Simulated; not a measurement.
**C₃H₄FN: one molecule under many settings**

How do the results and run time of C₃H₄FN respond when the settings are drawn wide?

Method: the settings change from run to run; program: unnamed code, Gaussian basis.

## Step 1: The geometry

The geometry comes from an earlier relaxation with PBE0-D4 in a triple-zeta def2 set; it is a stationary point, not always the lowest conformer.

SMILES `N=C=CCF`, 9 atoms, charge 0, spin multiplicity 1.

Atoms are counted from 1 here; the program's logs count them from 0.

Bond lengths: N1–C2 1.217 Å, N1–H6 1.018 Å, C2–C3 1.307 Å, C3–C4 1.495 Å, C3–H7 1.084 Å, C4–F5 1.377 Å, C4–H8 1.096 Å, C4–H9 1.096 Å. Angles: C2–N1–H6 116.0°, N1–C2–C3 174.7°, C2–C3–C4 123.3°, C2–C3–H7 118.3°, C4–C3–H7 118.3°, C3–C4–F5 110.9°, C3–C4–H8 110.6°, C3–C4–H9 111.2°, F5–C4–H8 108.0°, F5–C4–H9 107.6°, H8–C4–H9 108.4°.

## Step 2: BLYP/aug-cc-pVDZ

Options: charge +1, multiplicity 2, the search for lower states set to light.

File in.yaml:

```yaml
crystal:
  periodic: [false, false, false]
  atoms:
    - {symbol: N, position_ang: [0.445670, 2.098117, -0.864396]}
    - {symbol: C, position_ang: [0.486303, 0.925603, -0.540221]}
    - {symbol: C, position_ang: [0.589305, -0.297776, -0.093149]}
    - {symbol: C, position_ang: [-0.464773, -0.961781, 0.733231]}
    - {symbol: F, position_ang: [-1.606904, -0.194251, 0.782178]}
    - {symbol: H, position_ang: [0.012851, 2.298554, -1.764178]}
    - {symbol: H, position_ang: [1.479035, -0.864272, -0.344117]}
    - {symbol: H, position_ang: [-0.729204, -1.936976, 0.309423]}
    - {symbol: H, position_ang: [-0.123883, -1.113619, 1.764130]}
basis:
  gaussian: {orbitals: aug-cc-pVDZ}
total_charge: 1
magnetization: {spin_polarized: true, initial_magnetization: 1}
hamiltonian: {xc: {name: BLYP}}
scf: {lower_state_search: light}
output: {forces: true}
```

On the command line:

```bash
> dft run in.yaml --threads 2 --pin off --events-out ev --progress --plain --max-ram 4352MiB
```

Standard output (excerpt; [...] marks lines left out):

```text
Functional definition: BLYP
  name "BLYP"
  cite "Becke, Phys. Rev. A 38, 3098 (1988) doi:10.1103/PhysRevA.38.3098"
  cite "Lee, Yang & Parr, Phys. Rev. B 37, 785 (1988) doi:10.1103/PhysRevB.37.785"
[...]
1358 factors; their error is unknown
[...]
mean field -7371.50504854 eV, -270.8978139481 hartree, gradient 7.3e-5 eV, S^2 0.753580; 2 other end points of the search recorded, 0 dependent functions left out
[...]
reference -7371.50543608 eV, -270.8978281901 hartree; 19, 18 occupied and 132, 133 virtual orbitals, 1358 factors
Total energy: -7371.50543608 eV, -270.8978281901 hartree
Atom 0 at     0.445670     2.098117    -0.864396 Å, force    -0.124317    -2.176599     0.206548 eV/Å
Atom 1 at     0.486303     0.925603    -0.540221 Å, force    -0.009828     4.464932    -0.961165 eV/Å
Atom 2 at     0.589305    -0.297776    -0.093149 Å, force    -0.019683    -3.188273     1.552018 eV/Å
Atom 3 at    -0.464773    -0.961781     0.733231 Å, force    -0.130745     0.635900    -0.506126 eV/Å
Atom 4 at    -1.606904    -0.194251     0.782178 Å, force    -0.529390     0.346305     0.073226 eV/Å
Atom 5 at     0.012851     2.298554    -1.764178 Å, force    -0.219028     1.199097    -0.648744 eV/Å
Atom 6 at     1.479035    -0.864272    -0.344117 Å, force     0.574656    -0.376105    -0.093513 eV/Å
Atom 7 at    -0.729204    -1.936976     0.309423 Å, force     0.010275    -0.667225    -0.204119 eV/Å
Atom 8 at    -0.123883    -1.113619     1.764130 Å, force     0.448060    -0.238032     0.581875 eV/Å
Dipole moment:     0.605454    -0.174622    -0.449633 e Å
```

Wall time 5 s (2 threads of Arm Neoverse V2, shared host).

Largest force 4.567 eV/Å, ⟨S²⟩ 0.754.

## Step 3: SPW92/6-31G

in.yaml, as its differences from that of step 2:

```diff
@@ -13,7 +13,3 @@
 basis:
-  gaussian: {orbitals: aug-cc-pVDZ}
-total_charge: 1
-magnetization: {spin_polarized: true, initial_magnetization: 1}
-hamiltonian: {xc: {name: BLYP}}
-scf: {lower_state_search: light}
-output: {forces: true}
+  gaussian: {orbitals: 6-31G}
+hamiltonian: {xc: {name: SPW92}}
```

Launched as before.

Standard output:

```text
Functional definition: SPW92
  name "SPW92"
  cite "Dirac, Proc. Camb. Phil. Soc. 26, 376 (1930) doi:10.1017/S0305004100016108"
  cite "Slater, Phys. Rev. 81, 385 (1951) doi:10.1103/PhysRev.81.385"
  cite "Perdew & Wang, Phys. Rev. B 45, 13244 (1992) doi:10.1103/PhysRevB.45.13244"
  exchange = slater_x
  correlation = pw_c
716 factors; integrals over basis functions are off by at most 2.3e-4 eV
mean field evaluation 1: about -7313.1647 eV, gradient 5.5e1 eV
mean field evaluation 2: about -7304.7507 eV, gradient 8.0e1 eV
mean field evaluation 4: about -7319.9365 eV, gradient 6.0e0 eV
mean field evaluation 8: about -7320.0083 eV, gradient 5.0e-1 eV
mean field evaluation 16: about -7320.0091 eV, gradient 9.0e-6 eV
mean field -7320.00905285 eV, -269.0053710120 hartree, gradient 1.7e-5 eV, S^2 0.000000; 0 other end points of the search recorded, 0 dependent functions left out
reference -7320.00907185 eV, -269.0053717101 hartree; 19, 19 occupied and 34, 34 virtual orbitals, 716 factors
Total energy: -7320.00907185 eV, -269.0053717101 hartree
```

It took 0.45 s on 2 threads of Arm Neoverse V2, shared host.

## Step 4: r2SCAN0/x2c-TZVPPall

Set apart from the defaults: atoms shaken by 0.08 Å, finite nuclei, the search for lower states set to light.

File in.yaml:

```yaml
crystal:
  periodic: [false, false, false]
  atoms:
    - {symbol: N, position_ang: [0.440723, 2.039804, -0.895023]}
    - {symbol: C, position_ang: [0.300899, 0.862434, -0.492967]}
    - {symbol: C, position_ang: [0.721534, -0.271639, -0.075152]}
    - {symbol: C, position_ang: [-0.516018, -0.853359, 0.804439]}
    - {symbol: F, position_ang: [-1.615177, -0.366292, 0.844660]}
    - {symbol: H, position_ang: [0.023510, 2.263712, -1.764028]}
    - {symbol: H, position_ang: [1.404667, -0.902384, -0.357879]}
    - {symbol: H, position_ang: [-0.490429, -1.848438, 0.255400]}
    - {symbol: H, position_ang: [-0.114104, -1.204322, 1.758944]}
basis:
  gaussian: {orbitals: x2c-TZVPPall, nuclear_model: gaussian}
hamiltonian: {xc: {name: r2SCAN0}}
scf: {lower_state_search: light}
output: {forces: true}
```

Launched as before.

Standard output (excerpt; [...] marks lines left out):

```text
Functional definition: r2SCAN0
  name "r2SCAN0"
  cite "Bursch, Neugebauer, Ehlert & Grimme, J. Chem. Phys. 156, 134105 (2022) doi:10.1063/5.0086040"
  cite "Furness, Kaplan, Ning, Perdew & Sun, J. Phys. Chem. Lett. 11, 8208 (2020) doi:10.1021/acs.jpclett.0c02405"
  cite "Furness, Kaplan, Ning, Perdew & Sun, J. Phys. Chem. Lett. 11, 9248 (2020) doi:10.1021/acs.jpclett.0c03077"
  parent r2scan
[...]
1087 factors; their error is unknown
[...]
mean field -7381.64042473 eV, -271.2702821534 hartree, gradient 6.3e-5 eV, S^2 0.000000; 0 other end points of the search recorded, 0 dependent functions left out
[...]
reference -7381.64043280 eV, -271.2702824499 hartree; 19, 19 occupied and 192, 192 virtual orbitals, 1087 factors
Total energy: -7381.64043280 eV, -271.2702824499 hartree
Relativity: scalar
Atom 0 at     0.440723     2.039804    -0.895023 Å, force    -0.659987    -1.847030     1.792073 eV/Å
Atom 1 at     0.300899     0.862434    -0.492967 Å, force     3.718383     3.565200    -2.776393 eV/Å
Atom 2 at     0.721534    -0.271639    -0.075152 Å, force    -7.879513     2.973142     3.962715 eV/Å
Atom 3 at    -0.516018    -0.853359     0.804439 Å, force    10.339188    -7.769954    -1.577988 eV/Å
Atom 4 at    -1.615177    -0.366292     0.844660 Å, force    -7.256888     4.509036     0.011599 eV/Å
Atom 5 at     0.023510     2.263712    -1.764028 Å, force    -0.802241     0.196093    -0.843454 eV/Å
Atom 6 at     1.404667    -0.902384    -0.357879 Å, force     3.673896    -2.935901    -1.580284 eV/Å
Atom 7 at    -0.490429    -1.848438     0.255400 Å, force    -0.944120     0.490324     0.503178 eV/Å
Atom 8 at    -0.114104    -1.204322     1.758944 Å, force    -0.188719     0.819091     0.508554 eV/Å
Dipole moment:     0.005774    -0.340200    -0.188788 e Å
```

It took 5.5 s on 2 threads of Arm Neoverse V2, shared host.

Largest force 13.029 eV/Å, dipole 1.87 D.

## Step 5: B2PLYP/aug-cc-pVTZ

Options: charge -1, multiplicity 2, atoms shaken by 0.15 Å, density fitting with cc-pVTZ-jkfit, high accuracy.

File in.yaml:

```yaml
crystal:
  periodic: [false, false, false]
  atoms:
    - {symbol: N, position_ang: [0.692379, 1.833590, -0.791587]}
    - {symbol: C, position_ang: [0.535528, 0.833563, -0.736160]}
    - {symbol: C, position_ang: [0.533377, -0.266667, 0.085304]}
    - {symbol: C, position_ang: [-0.182461, -0.906502, 0.824661]}
    - {symbol: F, position_ang: [-1.552409, -0.155363, 0.775949]}
    - {symbol: H, position_ang: [0.272322, 2.320224, -1.769482]}
    - {symbol: H, position_ang: [1.480264, -0.773383, -0.293756]}
    - {symbol: H, position_ang: [-0.494636, -1.847166, 0.487047]}
    - {symbol: H, position_ang: [-0.257339, -1.261271, 1.753490]}
basis:
  gaussian: {orbitals: aug-cc-pVTZ, fitting: {mean_field: cc-pVTZ-jkfit}}
total_charge: -1
magnetization: {spin_polarized: true, initial_magnetization: 1}
hamiltonian: {xc: {name: B2PLYP}}
accuracy: high
output: {forces: true}
```

The command is unchanged.

Standard output (excerpt; [...] marks lines left out):

```text
Functional definition: B2PLYP
  name "B2PLYP"
  cite "Grimme, J. Chem. Phys. 124, 034108 (2006) doi:10.1063/1.2148954"
  cite "Becke, Phys. Rev. A 38, 3098 (1988) doi:10.1103/PhysRevA.38.3098"
  cite "Lee, Yang & Parr, Phys. Rev. B 37, 785 (1988) doi:10.1103/PhysRevB.37.785"
[...]
515 factors; integrals over basis functions are off by at most 8.4e-1 eV
[...]
mean field -7362.92158293 eV, -270.5823774052 hartree, gradient 5.7e-8 eV, S^2 0.750433; 11 other end points of the search recorded, 0 dependent functions left out
5 core orbitals not correlated: weight in the atoms' cores, before any rotation towards them, 1.000 or more for the frozen orbitals, at most 0.000 for the correlated occupied ones
reference -7362.92161501 eV, -270.5823785842 hartree; 15, 14 occupied and 302, 303 virtual orbitals, 515 factors
second order -31.59174190 eV of doubles, -0.00000000 eV of singles
[...]
Total energy: -7371.45138533 eV, -270.8958418616 hartree
Atom 0 at     0.692379     1.833590    -0.791587 Å, force     3.193160    34.659509    -7.662796 eV/Å
Atom 1 at     0.535528     0.833563    -0.736160 Å, force    -5.432338   -33.382192     7.946611 eV/Å
Atom 2 at     0.533377    -0.266667     0.085304 Å, force    13.309838     7.476942   -11.605207 eV/Å
Atom 3 at    -0.182461    -0.906502     0.824661 Å, force   -13.174816    -5.678688     4.674781 eV/Å
Atom 4 at    -1.552409    -0.155363     0.775949 Å, force     0.854645    -0.811352     0.494044 eV/Å
Atom 5 at     0.272322     2.320224    -1.769482 Å, force     1.382216    -0.352301     2.176018 eV/Å
Atom 6 at     1.480264    -0.773383    -0.293756 Å, force    -0.887955    -0.192290     0.785193 eV/Å
Atom 7 at    -0.494636    -1.847166     0.487047 Å, force    -0.773143    -2.173539    -1.895868 eV/Å
Atom 8 at    -0.257339    -1.261271     1.753490 Å, force     1.528394     0.453910     5.087225 eV/Å
Dipole moment:     0.108046    -2.475505     2.572126 e Å
```

It took 4 min on 2 threads of Arm Neoverse V2, shared host; peak memory 1.4 GiB.

Largest force 35.640 eV/Å, ⟨S²⟩ 0.750.

## Step 6: wB97X/pcseg-2

Options: atoms shaken by 0.15 Å, relativity set to none.

File in.yaml:

```yaml
crystal:
  periodic: [false, false, false]
  atoms:
    - {symbol: N, position_ang: [0.152280, 1.862999, -0.814730]}
    - {symbol: C, position_ang: [0.503920, 1.180283, -0.279380]}
    - {symbol: C, position_ang: [0.417665, -0.392367, -0.211987]}
    - {symbol: C, position_ang: [-0.354899, -1.070061, 0.656707]}
    - {symbol: F, position_ang: [-1.456256, -0.283244, 0.440702]}
    - {symbol: H, position_ang: [0.064564, 2.449480, -1.909393]}
    - {symbol: H, position_ang: [1.341775, -1.116367, -0.256771]}
    - {symbol: H, position_ang: [-0.916243, -1.892871, 0.358112]}
    - {symbol: H, position_ang: [0.024084, -1.137441, 1.721271]}
basis:
  gaussian: {orbitals: pcseg-2}
hamiltonian: {xc: {name: wB97X}, pseudopotentials: {relativity: none}}
output: {forces: true}
```

Same command.

Standard output (excerpt; [...] marks lines left out):

```text
Functional definition: wB97X
  name "wB97X"
  cite "Chai & Head-Gordon, J. Chem. Phys. 128, 084106 (2008) doi:10.1063/1.2834918"
  cite "Becke, J. Chem. Phys. 107, 8554 (1997) doi:10.1063/1.475007"
[...]
  # The coefficients of nought are those of the uniform gas.
[...]
      + exact_x_lr(omega)
[...]
      + integral(e_c_pw_opposite_spin*poly(b97_u_opposite, 1, cos1, cos2, cos3, cos4))
995 factors; their error is unknown
258 factors; integrals over basis functions are off by at most 1.1e-5 eV
[...]
mean field -7371.37647934 eV, -270.8930891172 hartree, gradient 7.7e-5 eV, S^2 0.000000; 0 other end points of the search recorded, 0 dependent functions left out
[...]
reference -7371.37644294 eV, -270.8930877796 hartree; 19, 19 occupied and 187, 187 virtual orbitals, 995 factors
Total energy: -7371.37644294 eV, -270.8930877796 hartree
Atom 0 at     0.152280     1.862999    -0.814730 Å, force   -19.269200    46.709822   -37.146987 eV/Å
Atom 1 at     0.503920     1.180283    -0.279380 Å, force    18.641032   -47.190707    31.315911 eV/Å
Atom 2 at     0.417665    -0.392367    -0.211987 Å, force     8.738679     0.737527    -4.405727 eV/Å
Atom 3 at    -0.354899    -1.070061     0.656707 Å, force    -2.607728     0.561949     3.841833 eV/Å
Atom 4 at    -1.456256    -0.283244     0.440702 Å, force    -5.060834     2.620927     2.625982 eV/Å
Atom 5 at     0.064564     2.449480    -1.909393 Å, force    -0.238250    -2.765769     5.390992 eV/Å
Atom 6 at     1.341775    -1.116367    -0.256771 Å, force    -0.260665     2.408651    -0.332525 eV/Å
Atom 7 at    -0.916243    -1.892871     0.358112 Å, force     1.190670    -3.230679    -0.771701 eV/Å
Atom 8 at     0.024084    -1.137441     1.721271 Å, force    -1.133704     0.148277    -0.517779 eV/Å
Dipole moment:     0.218676     0.629874    -0.386943 e Å
```

Run time: 8.5 s. Hardware: 2 threads of Arm Neoverse V2, shared host; peak memory 0.5 GiB.

Largest force 62.714 eV/Å, dipole 3.70 D.

(Continued in part 2 of 2.)
